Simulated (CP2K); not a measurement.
# C2H4O (acetaldehyde): AM1

Aim: the vertical electron affinity of C2H4O (acetaldehyde) at AM1, from 2 runs. 

The calculation is run with CP2K 2026.2.

2 further runs of the same task are left out: 1 that didn't finish, 1 set aside as unsound or not needed.

**What is known from experiment.**

Acetaldehyde has been measured as a gas and as a molecule held in cold ices. Rotational constants have been determined for the doubly deuterated species CHD₂CHO in its ground vibrational state, by millimetre and submillimetre spectroscopy of low-pressure gas at room temperature. For the Out configuration, of $C_1$ symmetry, $A = 45141.6390(39)$, $B = 9176.20044(90)$ and $C = 8187.14615(81)$ MHz; for the higher-energy In configuration, of $C_s$ symmetry, $A = 47940.4115(57)$, $B = 8778.6906(14)$ and $C = 8175.0645(13)$ MHz [1].

In the singly deuterated species CH₂DCHO, the Out configuration lies above the In configuration by $15.55866(4)$ cm$^{-1}$, a value quoted from earlier work [1]. This is purely a difference in zero-point energy: a static calculation gives the two configurations the same energy.

The infrared bands come from ices, so the surroundings may shift them from their gas-phase positions. The C=O stretch lies at $1732.2$ cm$^{-1}$ in CO ice at 15 K [2], and at $1728$ cm$^{-1}$ for acetaldehyde formed in ultraviolet-irradiated CO:CH₄ ice, where a contribution from formaldehyde was assumed to be absent because none was seen on desorption [4]. In CH₃CH¹⁸O, formed in a reactive ice at 10 K, it lies at $1677$ cm$^{-1}$ [3], mainly because of the heavier oxygen.

The band of the symmetric CH₃ deformation mixed with CH wagging is at $1349.4$ cm$^{-1}$ in CO ice at 15 K [2]. In CH₃CH¹⁸O the CH₃ deformation is at $1351$ cm$^{-1}$ and the C–C stretch at $1133$ cm$^{-1}$, both within 1 cm$^{-1}$ of their positions in the main isotopologue [3].

In photoionisation mass spectrometry of the gas formed during CO₂ hydrogenation over activated CuFeO₂, the signal at $m/z = 44$ has an inflection at a photon energy of $10.25$ eV, assigned to acetaldehyde after other species of that mass were excluded [5]. The inflection served to identify the molecule and is not a precise ionisation energy.

Sources

[1] "Millimetre and sub-millimetre spectroscopy of doubly deuterated acetaldehyde (CHD2CHO) and first detection towards IRAS 16293-2422" (2023, arXiv:2301.06315)
[2] "Infrared spectra of complex organic molecules in astronomically relevant ice matrices. I. Acetaldehyde, ethanol, and dimethyl ether" (2017, arXiv:1712.04796)
[3] "Formation of complex molecules in translucent clouds: Acetaldehyde, vinyl alcohol, ketene, and ethanol via nonenergetic processing of C2H2 ice" (2020, arXiv:2002.06971)
[4] "Formation of NH2CHO and CH3CHO upon UV photoprocessing of interstellar ice analogs" (2020, arXiv:2004.01151)
[5] "Ambient-pressure hydrogenation of CO2 into long-chain olefins" (2022, doi:10.1038/s41467-022-29971-5)

This is context; the session makes no direct comparison.

**1. Starting point**

C2H4O: 7 atoms, total charge 0, spin state singlet. As SMILES, `CC=O`. Geometry: relaxed at GFN2-xTB.

Bond lengths: C1–C2 1.499 Å, C2–O3 1.198 Å, C1–H4 1.089 Å, C1–H5 1.089 Å, C1–H6 1.085 Å, C2–H7 1.108 Å. Angles: C1–C2–O3 124.8°, C1–C2–H7 114.6°, O3–C2–H7 120.6°, C2–C1–H4 108.9°, C2–C1–H5 109.3°, C2–C1–H6 111.9°, H4–C1–H5 107.0°, H4–C1–H6 109.7°, H5–C1–H6 110.0°.

**2. Energy and gradient at AM1**

Contents of molecule.inp:

```
&GLOBAL
  PROJECT_NAME molecule
  RUN_TYPE ENERGY_FORCE
  PRINT_LEVEL MEDIUM
&END GLOBAL

&FORCE_EVAL
  METHOD QUICKSTEP
  &DFT
    &QS
      METHOD AM1
      EPS_DEFAULT 1.0E-10
      &SE
        &COULOMB
          CUTOFF [angstrom] 50
          RC_RANGE [angstrom] 0
        &END COULOMB
        &EXCHANGE
          CUTOFF [angstrom] 50
          RC_RANGE [angstrom] 0
        &END EXCHANGE
      &END SE
    &END QS
    &POISSON
      PERIODIC NONE
      POISSON_SOLVER ANALYTIC
    &END POISSON
    &SCF
      SCF_GUESS ATOMIC
      EPS_SCF 1.0E-07
      MAX_SCF 80
      ADDED_MOS 2
      &DIAGONALIZATION
        ALGORITHM STANDARD
      &END DIAGONALIZATION
      &MIXING
        METHOD DIRECT_P_MIXING
        ALPHA 0.4
      &END MIXING
    &END SCF
    &PRINT
      &MOMENTS
        PERIODIC F
        REFERENCE COM
        MAX_MOMENT 1
      &END MOMENTS
      &MO ON
        ENERGIES T
        OCCUPATION_NUMBERS T
        NDIGITS 6
        &EACH
          QS_SCF 0
        &END EACH
        ADD_LAST NUMERIC
      &END MO
      &HIRSHFELD OFF
      &END HIRSHFELD
    &END PRINT
  &END DFT
  &SUBSYS
    &CELL
      ABC 18.6 18.5 18.5
      PERIODIC NONE
    &END CELL
    &COORD
      C     -0.508020     0.328100    -0.228290
      C      0.673160    -0.419700     0.312500
      O      1.208210    -1.341800    -0.233890
      H     -1.346990    -0.359890    -0.325590
      H     -0.276690     0.690390    -1.228750
      H     -0.789060     1.158230     0.410870
      H      1.039390    -0.055330     1.293150
    &END COORD
    &TOPOLOGY
      &CENTER_COORDINATES
      &END CENTER_COORDINATES
    &END TOPOLOGY
  &END SUBSYS
  &PRINT
    &FORCES ON
    &END FORCES
  &END PRINT
&END FORCE_EVAL
```

The run is started by

```sh
$ OMP_NUM_THREADS=1 cp2k.psmp -i molecule.inp -o molecule.out
```

The log of the run:

```text
CP2K| version string:                                       CP2K version 2026.2
[...]
 GLOBAL| Method name                                                        CP2K
[...]
 GLOBAL| Run type                                                   ENERGY_FORCE
[...]
                             - Atoms:                                          7
[...]
                             - Spherical basis functions:                     16
[...]
 Number of electrons:                                                         18
[...]
     1 P_Mix/Diag. 0.40E+00    0.0     0.77009030       -18.1548628030 -1.82E+01
[...]
    22 DIIS/Diag.  0.52E-07    0.0     0.00000007       -23.2044584465 -9.59E-14
  *** SCF run converged in    22 steps ***
  Core-core repulsion energy [eV]:                            904.33645054731051
  Core Hamiltonian energy [eV]:                             -1005.61866754923358
  Two-electron integral energy [eV]:                        -1060.28641793709971
  Electronic energy [eV]:                                   -1535.76187651778355
  Total energy [eV]:                                         -631.42542597047293
  Atomic reference energy [eV]:                               629.75794637273179
  Heat of formation [kcal/mol]:                               -38.45299606904868
[...]
 SE_DIPOLE| Moment [Debye]          1.29274185      -1.84134820      -0.82879730
 SE_DIPOLE| Derivative [a.u.]       0.00000000       0.00000000       0.00000000
 ENERGY| Total FORCE_EVAL ( QS ) energy [hartree]            -23.204458446472518
 FORCES| Atomic forces [hartree/bohr]
 FORCES|   Atom     x               y               z               |f|
 FORCES|      1  1.64831557E-02 -1.42875632E-02  3.41557816E-03   2.20792902E-02
 FORCES|      2 -3.16298564E-02  5.57709614E-02  3.36911346E-02   7.24288651E-02
 FORCES|      3  3.13924584E-02 -5.82636203E-02 -3.78436295E-02   7.62382856E-02
 FORCES|      4 -1.78133646E-02 -1.32878978E-02 -1.35073201E-04   2.22239158E-02
 FORCES|      5  5.17939473E-03  9.45378174E-03 -1.94494701E-02   2.22369513E-02
 FORCES|      6 -4.37935221E-03  1.62340074E-02  1.32720690E-02   2.14212403E-02
 FORCES|      7  7.67564530E-04  4.38033080E-03  7.04939108E-03   8.33488859E-03
 FORCES| Sum     1.01307851E-15  5.82867088E-16  6.38378239E-16
 FORCES| Total atomic force                                       1.33176157E-15
[...]
```

Wall time 0.93 s (1 thread of Intel Xeon 6975P-C (Granite Rapids), shared host); peak memory 0.18 GiB.

**3. The doublet anion, same level**

Contents of mol.inp:

```
&GLOBAL
   PROJECT mol
   RUN_TYPE ENERGY_FORCE
   PRINT_LEVEL MEDIUM
&END GLOBAL

&FORCE_EVAL
   METHOD Quickstep
   &DFT
      CHARGE -1
      MULTIPLICITY 2
      UKS T
      &QS
         METHOD AM1
         EPS_DEFAULT 1.0E-10
         &SE
            &COULOMB
               CUTOFF [angstrom] 50
               RC_RANGE [angstrom] 0
            &END COULOMB
            &EXCHANGE
               CUTOFF [angstrom] 50
               RC_RANGE [angstrom] 0
            &END EXCHANGE
         &END SE
      &END QS
      &POISSON
         PERIODIC NONE
         POISSON_SOLVER ANALYTIC
      &END POISSON
      &SCF
         SCF_GUESS ATOMIC
         EPS_SCF 1.0E-07
         MAX_SCF 50
         &OT
            MINIMIZER DIIS
            PRECONDITIONER FULL_ALL
         &END OT
         &OUTER_SCF
            EPS_SCF 1.0E-07
            MAX_SCF 5
         &END OUTER_SCF
      &END SCF
      &PRINT
         &MOMENTS
            PERIODIC F
            REFERENCE COM
            MAX_MOMENT 1
         &END MOMENTS
         &MO_CUBES
            NLUMO 3
            NHOMO -1
            WRITE_CUBE F
         &END MO_CUBES
         &HIRSHFELD OFF
         &END HIRSHFELD
      &END PRINT
   &END DFT
   &SUBSYS
      &CELL
         ABC 18.6 18.5 18.5
         PERIODIC NONE
      &END CELL
      &COORD
         C     -0.508020     0.328100    -0.228290
         C      0.673160    -0.419700     0.312500
         O      1.208210    -1.341800    -0.233890
         H     -1.346990    -0.359890    -0.325590
         H     -0.276690     0.690390    -1.228750
         H     -0.789060     1.158230     0.410870
         H      1.039390    -0.055330     1.293150
      &END COORD
      &TOPOLOGY
         &CENTER_COORDINATES
         &END CENTER_COORDINATES
      &END TOPOLOGY
   &END SUBSYS
   &PRINT
      &FORCES ON
      &END FORCES
   &END PRINT
&END FORCE_EVAL
```

The run is started by

```sh
$ OMP_NUM_THREADS=1 cp2k.psmp -i mol.inp > mol.out 2>&1
```

The log of the run:

```text
CP2K| version string:                                       CP2K version 2026.2
[...]
 GLOBAL| Method name                                                        CP2K
[...]
 GLOBAL| Run type                                                   ENERGY_FORCE
[...]
                             - Atoms:                                          7
[...]
                             - Spherical basis functions:                     16
[...]
 Number of electrons:                                                         10
[...]
     1 OT DIIS     0.15E+00    0.0     0.19512593       -19.8452149829 -1.98E+01
[...]
    16 OT DIIS     0.15E+00    0.0     0.00000009       -23.1795523112 -3.55E-13
  *** SCF run converged in    16 steps ***
  Core-core repulsion energy [eV]:                            904.33645054731051
  Core Hamiltonian energy [eV]:                             -1040.84165664825014
  Two-electron integral energy [eV]:                         -988.48497892193734
  Electronic energy [eV]:                                   -1535.08414610921886
  Total energy [eV]:                                         -630.74769556190824
  Atomic reference energy [eV]:                               629.75794637273179
  Heat of formation [kcal/mol]:                               -22.82416032694259
[...]
 SE_DIPOLE| Moment [Debye]          2.06604976      -1.99700478       0.03161684
 SE_DIPOLE| Derivative [a.u.]       0.00000000       0.00000000       0.00000000
 *** WARNING in qs_scf_post_se.F:140 :: Printing of MO cube files not ***
 *** implemented for Semi-Empirical method.                           ***
 ENERGY| Total FORCE_EVAL ( QS ) energy [hartree]            -23.179552311154698
 FORCES| Atomic forces [hartree/bohr]
 FORCES|   Atom     x               y               z               |f|
 FORCES|      1  2.29556141E-02 -1.68675331E-02  8.49973608E-03   2.97274185E-02
 FORCES|      2 -7.62349849E-02  1.34135468E-01  8.04631115E-02   1.74006923E-01
 FORCES|      3  7.82028210E-02 -1.39561247E-01 -8.64290046E-02   1.81832329E-01
 FORCES|      4 -2.03427763E-02 -1.22381695E-02 -1.32328511E-03   2.37771408E-02
 FORCES|      5  3.38241948E-03  1.05133278E-02 -2.05608644E-02   2.33392367E-02
 FORCES|      6 -5.63870158E-03  1.69188832E-02  1.26972048E-02   2.18920665E-02
 FORCES|      7 -2.32439178E-03  7.09927039E-03  6.65310180E-03   1.00033095E-02
 FORCES| Sum    -9.43689571E-16  3.33066907E-16  4.44089210E-16
 FORCES| Total atomic force                                       1.09485104E-15
[...]
```

Run time: 1.7 s. Hardware: 1 thread of Intel Xeon 6975P-C (Granite Rapids), shared host; peak memory 0.18 GiB.

**4. Results**

Level: AM1.

```
                                                quantity           value
                             singlet C2H4O: total energy    -23.20446 Eh
                            singlet C2H4O: dipole moment          2.40 D
                              singlet C2H4O: HOMO energy       -10.65 eV
                              singlet C2H4O: LUMO energy         1.01 eV
                            singlet C2H4O: HOMO–LUMO gap        11.66 eV
singlet C2H4O: heat of formation at this unrelaxed shape  -38.5 kcal/mol
                 singlet C2H4O: largest force on an atom      3.920 eV/Å
                             doublet anion: total energy    -23.17955 Eh
doublet anion: heat of formation at this unrelaxed shape  -22.8 kcal/mol
                 doublet anion: largest force on an atom      9.350 eV/Å
       vertical electron affinity (to the doublet anion)       -0.678 eV
```

**Reading.** The anion lies 0.68 eV (15.6 kcal/mol) above the neutral: the electron isn't bound at this level. The largest force (singlet C2H4O) is 3.92 eV/Å: the shape isn't a stationary point for this species at this level.
